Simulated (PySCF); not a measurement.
**OF (Oxygen monofluoride) at U-revPBE/aug-cc-pVTZ**

Aim: the vertical electron affinity of OF (Oxygen monofluoride) at U-revPBE/aug-cc-pVTZ, from 2 runs. Input form: a Python script.

The calculation is run with PySCF 2.14.0.

1 further run of the same task is left out (set aside as unsound or not needed). Runs told in other sessions of the task aren't counted.

### 1 The structure to begin with

The species is OF (2 atoms), meant as a doublet with charge 0. SMILES: `[O]F`. Geometry: relaxed at GFN2-xTB.

Bond lengths: O1–F2 1.298 Å.

### 2 A single-point energy at U-revPBE/aug-cc-pVTZ

Contents of run.py:

```python
from pyscf import gto, dft

system = gto.Mole()
system.atom = [
    ('O', (0.000000, 0.000000, 0.000000)),
    ('F', (0.000000, 0.000000, 1.298450)),
]
system.verbose = 3
system.charge = 0
system.basis = 'aug-cc-pvtz'
system.spin = 1
system.max_memory = 1860
system.build()

mf = dft.UKS(system)
mf.xc = 'revpbe'
mf.grids.level = 5
mf.conv_tol = 1e-10
mf.kernel()
if not mf.converged:
    mf = mf.newton().run(mf.mo_coeff, mf.mo_occ)

e_final = mf.e_tot
print('Final energy', e_final)
```

Run with:

```sh
$ OMP_NUM_THREADS=1 python run.py
```

Output:

```text
converged SCF energy = -174.899613288146  <S^2> = 0.75219735  2S+1 = 2.0021961
Final energy -174.8996132881463
```

Run time: 6 s. Hardware: 1 thread of Intel Xeon 6975P-C (Granite Rapids), shared host; peak memory 0.43 GiB.

### 3 The singlet anion, same level

Contents of geometry.xyz:

```xyz
2

O      0.000000     0.000000     0.000000
F      0.000000     0.000000     1.298450
```

Contents of input.py:

```python
from pyscf import gto, dft

mol = gto.M(
    atom='geometry.xyz',
    verbose=4,
    max_memory=1860,
    basis='aug-cc-pvtz',
    charge=-1,
)

mf = dft.RKS(mol)
mf.xc = 'revpbe'
mf.grids.level = 5
mf.conv_tol = 1e-10
mf.kernel()
if not mf.converged:
    mf = mf.newton().run(mf.mo_coeff, mf.mo_occ)

etot = mf.e_tot
print(f'total energy: {etot:.8f} hartree')
```

Run with:

```sh
$ OMP_NUM_THREADS=1 python input.py
```

Output:

```text
PySCF version 2.14.0

[INPUT] num. atoms = 2
[INPUT] num. electrons = 18
[INPUT] charge = -1
[INPUT] spin (= nelec alpha-beta = 2S) = 0
[INPUT] symmetry False subgroup None
[INPUT] Mole.unit = angstrom
[INPUT] Symbol           X                Y                Z      unit          X                Y                Z       unit  Magmom
[INPUT]  1 O      0.000000000000   0.000000000000   0.000000000000 AA    0.000000000000   0.000000000000   0.000000000000 Bohr   0.0
[INPUT]  2 F      0.000000000000   0.000000000000   1.298450000000 AA    0.000000000000   0.000000000000   2.453714886442 Bohr   0.0

nuclear repulsion = 29.3432624946975
number of shells = 26
number of NR pGTOs = 116
number of NR cGTOs = 92
basis = aug-cc-pvtz
ecp = {}

******** <class 'pyscf.dft.rks.RKS'> ********
method = RKS
initial guess = minao
damping factor = 0
level_shift factor = 0
DIIS = <class 'pyscf.scf.diis.CDIIS'>
diis_start_cycle = 1
diis_space = 8
diis_damp = 0
SCF conv_tol = 1e-10
SCF conv_tol_grad = None
SCF max_cycles = 50
direct_scf = True
direct_scf_tol = 1e-13
XC library pyscf.dft.libxc version 7.0.0
    S. Lehtola, C. Steigemann, M. J.T. Oliveira, and M. A.L. Marques.,  SoftwareX 7, 1–5 (2018)
XC functionals = revpbe
    Y. Zhang and W. Yang.,  Phys. Rev. Lett. 80, 890 (1998)
    J. P. Perdew, K. Burke, and M. Ernzerhof.,  Phys. Rev. Lett. 77, 3865 (1996)
    J. P. Perdew, K. Burke, and M. Ernzerhof.,  Phys. Rev. Lett. 78, 1396 (1997)
radial grids:
    Treutler-Ahlrichs [JCP 102, 346 (1995); DOI:10.1063/1.469408] (M4) radial grids

becke partition: Becke, JCP 88, 2547 (1988); DOI:10.1063/1.454033
pruning grids: <function nwchem_prune>
grids dens level: 5
symmetrized grids: False
atomic radii adjust function: <function treutler_atomic_radii_adjust>
small_rho_cutoff = 0
Set gradient conv threshold to 1e-05
Initial guess from minao.
tot grids = 86856
init E= -175.101169134185
  HOMO = -0.28712543168864  LUMO = -0.0342190390536334  gap/eV = 6.88193
cycle= 1 E= -174.819316569178  delta_E= 0.282  |g|= 0.764  |ddm|= 1.09

WARN: HOMO 0.270083614554638 == LUMO 0.270083614554664

cycle= 2 E= -171.601495953712  delta_E= 3.22  |g|= 2.85  |ddm|=  104
  HOMO = 0.0460267062047265  LUMO = 0.19712192376876  gap/eV = 4.11151
cycle= 3 E= -174.927290844864  delta_E= -3.33  |g|= 0.33  |ddm|=  104
  HOMO = 0.0839173670512133  LUMO = 0.197780630791218  gap/eV = 3.09838
cycle= 4 E= -174.940337807528  delta_E= -0.013  |g|= 0.257  |ddm|= 0.255
  HOMO = 0.109449017865129  LUMO = 0.203538166278403  gap/eV = 2.56030
cycle= 5 E= -174.947885844605  delta_E= -0.00755  |g|= 0.123  |ddm|= 0.243
  HOMO = 0.11188164177479  LUMO = 0.202525731605235  gap/eV = 2.46655
cycle= 6 E= -174.950113131545  delta_E= -0.00223  |g|= 0.00939  |ddm|= 0.0582
  HOMO = 0.11048050124433  LUMO = 0.202395451485087  gap/eV = 2.50113
cycle= 7 E= -174.950133096596  delta_E= -2e-05  |g|= 0.00137  |ddm|= 0.0105
  HOMO = 0.110324989398525  LUMO = 0.202323777320039  gap/eV = 2.50341
cycle= 8 E= -174.950133470757  delta_E= -3.74e-07  |g|= 0.000167  |ddm|= 0.00157
  HOMO = 0.110332373723674  LUMO = 0.202328914711677  gap/eV = 2.50335
cycle= 9 E= -174.950133476153  delta_E= -5.4e-09  |g|= 2.38e-05  |ddm|= 0.000139
  HOMO = 0.110330893188402  LUMO = 0.202328326069384  gap/eV = 2.50338
cycle= 10 E= -174.950133476259  delta_E= -1.06e-10  |g|= 5.5e-06  |ddm|= 1.9e-05
  HOMO = 0.110329800682904  LUMO = 0.202328160792419  gap/eV = 2.50340
cycle= 11 E= -174.950133476267  delta_E= -8.16e-12  |g|= 4.02e-07  |ddm|= 7.47e-06
  HOMO = 0.110329655876278  LUMO = 0.202328113108299  gap/eV = 2.50341
Extra cycle  E= -174.950133476266  delta_E= 5.68e-13  |g|= 8.8e-07  |ddm|= 1.41e-06
converged SCF energy = -174.950133476266
total energy: -174.95013348 hartree
```

Run time: 5.4 s. Hardware: 1 thread of Intel Xeon 6975P-C (Granite Rapids), shared host; peak memory 0.42 GiB.

### 4 What came out

Level: U-revPBE/aug-cc-pVTZ.

```
                                                            quantity          value
                                            doublet OF: total energy  -174.89961 Eh
                                           doublet OF: dipole moment         0.34 D
                      doublet OF: HOMO energy (highest over α and β)       -6.76 eV
                       doublet OF: LUMO energy (lowest over α and β)       -6.12 eV
                                                    doublet OF: ⟨S²⟩          0.752
                                         singlet anion: total energy  -174.95013 Eh
                                          singlet anion: HOMO energy        3.00 eV
                                          singlet anion: LUMO energy        5.51 eV
singlet anion: HOMO–LUMO gap (to an unbound level, set by the basis)        2.50 eV
                   vertical electron affinity (to the singlet anion)       1.375 eV
```

**Reading.** At fixed nuclei the extra electron is bound by 1.37 eV (133 kJ/mol). The HOMO (singlet anion) lies at positive energy, 3.00 eV, from the functional's self-interaction, a short basis or an electron that isn't bound; only total energies against the neutral tell.
